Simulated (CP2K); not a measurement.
# UHF-D4/ccGRB-D (core potential, admm exchange OPTX, admm type ADMM1, ngrids 5) run of OH (SMILES [OH])

What is the vertical doublet–quartet gap of OH at UHF-D4/ccGRB-D (core potential, admm exchange OPTX, admm type ADMM1, ngrids 5)? 

The results are computed with CP2K 2026.2.

9 further runs of the same task are left out: 2 for a known fault of the program, 3 that didn't finish, 4 set aside as unsound or not needed.

**Experimental background.**

The best established values for the free radical concern the A ²Σ⁺–X ²Π transition. Comb-referenced laser-induced fluorescence on a cold molecular beam puts the v = 0 origin of A at 971954529.2 MHz for ¹⁶OH and at 973940524.8 MHz for ¹⁶OD, the latter with errors of 0.021 and 0.062 MHz [1]. These are origins of an effective Hamiltonian written in N². The stretch is softer in A than in X, so zero-point energy lowers the origin by roughly 280 cm⁻¹ in OH and 200 cm⁻¹ in OD relative to the difference between the potential minima.

For OD, a fit to earlier term values gives 32528.873 cm⁻¹, counted from the lowest X level [2]. This is about 42 cm⁻¹ above the beam value because the zero of energy differs.

The rotational constants of A (v = 0) are 508601.5809 ± 0.0053 MHz for OH and 271124.841 ± 0.013 MHz for OD [1]. For X (v = 0), a global fit from earlier work gives 555661.4693 and 296158.6891 MHz [1], while another set based on earlier data has 18.5504 and 9.8831 cm⁻¹ [2]. The two OH values differ by about 0.016 cm⁻¹, probably through the form of the Hamiltonian. The spin-orbit constant of X in OH, also from earlier data, is −139.0746 cm⁻¹ [2].

Hyperfine constants of A (v = 0) come from fits that join the beam lines to earlier splittings. For the proton, b_F is 772.077 ± 0.026 MHz and c is 161.732 ± 0.068 MHz; for the deuteron they are 118.468 ± 0.020 and 24.863 ± 0.056 MHz, with eQq₀ = 0.277 ± 0.026 MHz [1]. The ratios of H to D, near 6.5, are those expected from the nuclear moments.

The D ²Σ⁻ state was measured by vacuum-ultraviolet Fourier-transform absorption in discharges through water vapour and helium. Counted from the lowest X level, its v = 0 and v = 1 origins are 81798.3457 ± 0.0084 and 84361.745 ± 0.033 cm⁻¹ in OH, and 81904.8700 ± 0.0092 and 83813.5024 ± 0.0059 cm⁻¹ in OD [2]. The vibrational intervals are thus 2563.40 and 1908.63 cm⁻¹. In OD, B is 8.22893 ± 0.00045 cm⁻¹ for v = 0 and 8.0568 ± 0.0059 cm⁻¹ for v = 1 [2].

Matrix values are less direct. The OH stretch lies at 3548.5 cm⁻¹ in irradiated, carbon-doped solid argon at 10 K [4]. A harmonic frequency for the free radical should be roughly 190 cm⁻¹ higher, mostly through anharmonicity, with some 20 cm⁻¹ due to the matrix. In solid neon at 7 K, OH from photolysed trace water shows sharp lines at 308 and 283 nm [3], which match the 0–0 and 1–0 bands of A–X.

The most doubtful value for structural comparison is B = 15.201 ± 0.014 cm⁻¹ for D (v = 0) in OH, a locally perturbed level fitted with higher-order terms [2]. It is about two per cent below what mass scaling from OD gives.

Sources

[1] "Precision spectra of $A\, ^2\Sigma^+,v'=0 \leftarrow X\, ^2\Pi_{3/2},v''=0,J''=3/2$ transitions in $^{16}$OH and $^{16}$OD" (2018, arXiv:1805.10194)
[2] "High-resolution one-photon absorption spectroscopy of the $D\,{}^2\Sigma^- \leftarrow X\,{}^2\Pi$ system of radical OH and OD" (2017, arXiv:1709.02509)
[3] "Can neutral and ionized PAHs be carriers of the UV extinction bump and the diffuse interstellar bands?" (2011, arXiv:1108.2972)
[4] "Laboratory experiments on the low temperature formation of carbonaceous grains in the ISM" (2017, arXiv:1710.08445)

The runs below aren't set against these values.

### Step 1. Starting point

The species is OH (2 atoms), meant as a doublet with charge 0. SMILES: `[OH]`. The shape is that of a GFN2-xTB optimisation.

Bond lengths: O1–H2 0.963 Å.

### Step 2. Energy and one-electron properties at UHF-D4/ccGRB-D (core potential, admm exchange OPTX, admm type ADMM1, ngrids 5)

Input file mol.inp:

```
&GLOBAL
 PROJECT mol
 RUN_TYPE ENERGY_FORCE
 PRINT_LEVEL MEDIUM
&END GLOBAL
&FORCE_EVAL
 METHOD Quickstep
 &DFT
  BASIS_SET_FILE_NAME BASIS_ccGRB_UZH
  BASIS_SET_FILE_NAME BASIS_ADMM
  POTENTIAL_FILE_NAME POTENTIAL_UZH
  MULTIPLICITY 2
  UKS T
  &QS
   METHOD GAPW
   EPS_DEFAULT 1.0E-10
  &END QS
  &MGRID
   CUTOFF 250
   REL_CUTOFF 40
   NGRIDS 5
  &END MGRID
  &POISSON
   PERIODIC NONE
   POISSON_SOLVER WAVELET
  &END POISSON
  &SCF
   SCF_GUESS ATOMIC
   EPS_SCF 1.0E-07
   MAX_SCF 40
   &OT
    MINIMIZER CG
    PRECONDITIONER FULL_SINGLE_INVERSE
    LINESEARCH 3PNT
   &END OT
   &OUTER_SCF
    EPS_SCF 1.0E-07
    MAX_SCF 10
   &END OUTER_SCF
  &END SCF
  &XC
   &XC_FUNCTIONAL NONE
   &END XC_FUNCTIONAL
   &HF
    FRACTION 1
    &SCREENING
     EPS_SCHWARZ 1.0E-09
    &END SCREENING
    &MEMORY
     MAX_MEMORY 1050
    &END MEMORY
   &END HF
   &VDW_POTENTIAL
    POTENTIAL_TYPE PAIR_POTENTIAL
    &PAIR_POTENTIAL
     TYPE DFTD4
     REFERENCE_FUNCTIONAL HF
    &END PAIR_POTENTIAL
   &END VDW_POTENTIAL
  &END XC
  &AUXILIARY_DENSITY_MATRIX_METHOD
   ADMM_TYPE ADMM1
   EXCH_CORRECTION_FUNC OPTX
  &END AUXILIARY_DENSITY_MATRIX_METHOD
  &PRINT
   &MOMENTS
    PERIODIC F
    REFERENCE COM
    MAX_MOMENT 2
   &END MOMENTS
   &MO_CUBES
    NLUMO 3
    NHOMO -1
    WRITE_CUBE F
   &END MO_CUBES
   &HIRSHFELD OFF
   &END HIRSHFELD
   &OVERLAP_CONDITION ON
   &END OVERLAP_CONDITION
  &END PRINT
 &END DFT
 &SUBSYS
  &CELL
   ABC 7.8 7.8 7.8
   PERIODIC NONE
  &END CELL
  &COORD
   O      0.411770    -0.131830     0.212430
   H     -0.411770     0.131830    -0.212430
  &END COORD
  &TOPOLOGY
   &CENTER_COORDINATES
   &END CENTER_COORDINATES
  &END TOPOLOGY
  &KIND O
   BASIS_SET ORB ccGRB-D-q6
   BASIS_SET AUX_FIT pFIT3
   POTENTIAL GTH-PBE0-q6
  &END KIND
  &KIND H
   BASIS_SET ORB ccGRB-D-q1
   BASIS_SET AUX_FIT pFIT3
   POTENTIAL GTH-PBE0-q1
  &END KIND
 &END SUBSYS
 &PRINT
  &FORCES ON
  &END FORCES
 &END PRINT
&END FORCE_EVAL
```

Run with:

```console
$ OMP_NUM_THREADS=1 cp2k.psmp -i mol.inp -o mol.out
```

The program printed:

```text
CP2K| version string:                                       CP2K version 2026.2
[...]
 GLOBAL| Method name                                                        CP2K
[...]
 GLOBAL| Run type                                                   ENERGY_FORCE
[...]
 DFT| Spin unrestricted (spin-polarized) Kohn-Sham calculation               UKS
 DFT| Multiplicity                                                             2
[...]
 DFT| Charge                                                                   0
[...]
 QS| Method:                                                                GAPW
[...]
 QS| Density cutoff [a.u.]:                                                125.0
[...]
 QS| Relative density cutoff [a.u.]:                                        20.0
[...]
                             - Atoms:                                          2
[...]
                             - Spherical basis functions:                     18
[...]
 Number of electrons:                                                          4
[...]
     1 OT CG       0.64E-01    1.1     0.11725477       -15.9918435763 -1.60E+01
[...]
    16 OT CG       0.36E+00    0.8     0.00000006       -16.2649319351 -1.16E-12
  *** SCF run converged in    16 steps ***
[...]
  Overlap energy of the core charge distribution:               0.00000003367915
  Self energy of the core charge distribution:                -42.57032883623186
  Core Hamiltonian energy:                                     12.12359268841030
  Hartree energy:                                              20.84648627751703
  Exchange-correlation energy:                                 -0.29451626228721
  Hartree-Fock Exchange energy:                                -3.57211721396881
  Dispersion energy:                                           -0.00036087419405
[...]
                     Mulliken Population Analysis
 #  Atom  Element  Kind  Atomic population (alpha,beta) Net charge  Spin moment
       1     O        1         3.629930     2.584354    -0.214284     1.045576
       2     H        2         0.370070     0.415646     0.214284    -0.045576
 # Total charge and spin        4.000000     3.000000    -0.000000     1.000000
[...]
  Dipole moment [Debye]
    X= -0.1637234E+01 Y=  0.5242203E+00 Z= -0.8446091E+00  Total=      1.9153869
  Quadrupole moment [Debye*Angstrom]
[...]
 HOMO - LUMO gap [eV] :   16.745670
 ENERGY| Total FORCE_EVAL ( QS ) energy [hartree]            -16.264931935111221
 FORCES| Atomic forces [hartree/bohr]
 FORCES|   Atom     x               y               z               |f|
 FORCES|      1  1.75766148E-02 -5.26709523E-03  8.91765313E-03   2.04010837E-02
 FORCES|      2 -1.75201526E-02  5.61387256E-03 -9.02170576E-03   2.04905463E-02
 FORCES| Sum     5.64621817E-05  3.46777337E-04 -1.04052627E-04
 FORCES| Total atomic force                                       3.66427958E-04
[...]
```

It took 2.5 min on 1 thread of Intel Xeon Platinum 8488C (Sapphire Rapids), shared host; peak memory 0.44 GiB.

Atomic charges (e):

```tsv
atom	Mulliken
O1	-0.214
H2	+0.214
```

### Step 3. The quartet, same level

Input file molecule.inp:

```
&FORCE_EVAL
  METHOD QS
  &DFT
    BASIS_SET_FILE_NAME BASIS_ccGRB_UZH
    BASIS_SET_FILE_NAME BASIS_ADMM
    POTENTIAL_FILE_NAME POTENTIAL_UZH
    MULTIPLICITY 4
    UNRESTRICTED_KOHN_SHAM T
    &QS
      METHOD GAPW
      EPS_DEFAULT 1.0E-10
    &END
    &MGRID
      CUTOFF 250
      REL_CUTOFF 40
      NGRIDS 5
    &END
    &POISSON
      PERIODIC NONE
      POISSON_SOLVER WAVELET
    &END
    &SCF
      SCF_GUESS ATOMIC
      EPS_SCF 1.0E-07
      MAX_SCF 50
      &OT
        MINIMIZER CG
        PRECONDITIONER FULL_ALL
      &END
      &OUTER_SCF
        EPS_SCF 1.0E-07
        MAX_SCF 8
      &END
    &END
    &XC
      &XC_FUNCTIONAL NONE
      &END
      &HF
        FRACTION 1
        &SCREENING
          EPS_SCHWARZ 1.0E-09
        &END
        &MEMORY
          MAX_MEMORY 1050
        &END
      &END
      &VDW_POTENTIAL
        POTENTIAL_TYPE PAIR_POTENTIAL
        &PAIR_POTENTIAL
          TYPE DFTD4
          REFERENCE_FUNCTIONAL HF
        &END
      &END
    &END
    &AUXILIARY_DENSITY_MATRIX_METHOD
      ADMM_TYPE ADMM1
      EXCH_CORRECTION_FUNC OPTX
    &END
    &PRINT
      &MOMENTS
        PERIODIC F
        REFERENCE COM
        MAX_MOMENT 2
      &END
      &MO_CUBES
        NLUMO 3
        NHOMO -1
        WRITE_CUBE F
      &END
      &HIRSHFELD OFF
      &END
      &OVERLAP_CONDITION ON
      &END
    &END
  &END
  &SUBSYS
    &CELL
      ABC 7.8 7.8 7.8
      PERIODIC NONE
    &END
    &COORD
      O      0.411770    -0.131830     0.212430
      H     -0.411770     0.131830    -0.212430
    &END
    &TOPOLOGY
      &CENTER_COORDINATES
      &END
    &END
    &KIND O
      BASIS_SET ORB ccGRB-D-q6
      BASIS_SET AUX_FIT pFIT3
      POTENTIAL GTH-PBE0-q6
    &END
    &KIND H
      BASIS_SET ORB ccGRB-D-q1
      BASIS_SET AUX_FIT pFIT3
      POTENTIAL GTH-PBE0-q1
    &END
  &END
  &PRINT
    &FORCES ON
    &END
  &END
&END

&GLOBAL
  PROJECT molecule
  RUN_TYPE ENERGY_FORCE
  PRINT_LEVEL MEDIUM
&END
```

Run with:

```console
$ OMP_NUM_THREADS=1 cp2k.psmp -i molecule.inp > molecule.out 2>&1
```

The program printed (excerpt; [...] marks lines left out):

```text
CP2K| version string:                                       CP2K version 2026.2
[...]
 GLOBAL| Method name                                                        CP2K
[...]
 GLOBAL| Run type                                                   ENERGY_FORCE
[...]
 DFT| Spin unrestricted (spin-polarized) Kohn-Sham calculation               UKS
 DFT| Multiplicity                                                             4
[...]
 DFT| Charge                                                                   0
[...]
 QS| Method:                                                                GAPW
[...]
 QS| Density cutoff [a.u.]:                                                125.0
[...]
 QS| Relative density cutoff [a.u.]:                                        20.0
[...]
                             - Atoms:                                          2
[...]
                             - Spherical basis functions:                     18
[...]
 Number of electrons:                                                          5
[...]
     1 OT CG       0.15E+00    1.0     0.09636195       -15.7240562485 -1.57E+01
[...]
    15 OT CG       0.39E+00    0.7     0.00000007       -16.0042532916 -1.11E-12
  *** SCF run converged in    15 steps ***
[...]
  Overlap energy of the core charge distribution:               0.00000003367915
  Self energy of the core charge distribution:                -42.57032883623186
  Core Hamiltonian energy:                                     12.04144123779387
  Hartree energy:                                              21.15923914656818
  Exchange-correlation energy:                                 -0.27094218070145
  Hartree-Fock Exchange energy:                                -3.51069702184896
  Dispersion energy:                                           -0.00036087419405
[...]
                     Mulliken Population Analysis
 #  Atom  Element  Kind  Atomic population (alpha,beta) Net charge  Spin moment
       1     O        1         3.681117     1.680031     0.638852     2.001086
       2     H        2         1.318883     0.319969    -0.638852     0.998914
 # Total charge and spin        5.000000     2.000000     0.000000     3.000000
[...]
  Dipole moment [Debye]
    X=  0.2427957E+01 Y= -0.7772926E+00 Z=  0.1252652E+01  Total=      2.8404751
  Quadrupole moment [Debye*Angstrom]
[...]
 HOMO - LUMO gap [eV] :   20.681855
 ENERGY| Total FORCE_EVAL ( QS ) energy [hartree]            -16.004253291634498
[...]
```

Wall time 20 s (1 thread of Intel Xeon Platinum 8488C (Sapphire Rapids), shared host); peak memory 0.43 GiB.

Atomic charges (e):

```tsv
atom	Mulliken
O1	+0.639
H2	-0.639
```

### Step 4. What came out

At UHF-D4/ccGRB-D (core potential, admm exchange OPTX, admm type ADMM1, ngrids 5):

| quantity | value |
| --- | --- |
| doublet: total energy | -16.26493 Eh |
| doublet: dipole moment | 1.92 D |
| doublet: HOMO energy (highest over α and β) | -13.92 eV |
| doublet: LUMO energy (lowest over α and β) | 2.83 eV |
| doublet: dispersion energy | -0.95 kJ/mol |
| doublet: ⟨S²⟩ | 0.756 |
| doublet: largest force on an atom | 1.054 eV/Å |
| quartet: total energy | -16.00425 Eh |
| quartet: dipole moment | 2.84 D |
| quartet: HOMO energy (highest over α and β) | -4.65 eV |
| quartet: LUMO energy (lowest over α and β) | -0.80 eV |
| quartet: dispersion energy | -0.95 kJ/mol |
| quartet: ⟨S²⟩ | 3.760 |
| quartet: largest force on an atom | 11.032 eV/Å |
| vertical energy of the quartet above the doublet | 7.093 eV |

**Reading.** At this shape the quartet lies 7.09 eV (684 kJ/mol) above the doublet. The largest force (doublet) is 1.05 eV/Å: the shape isn't a stationary point for this species at this level.
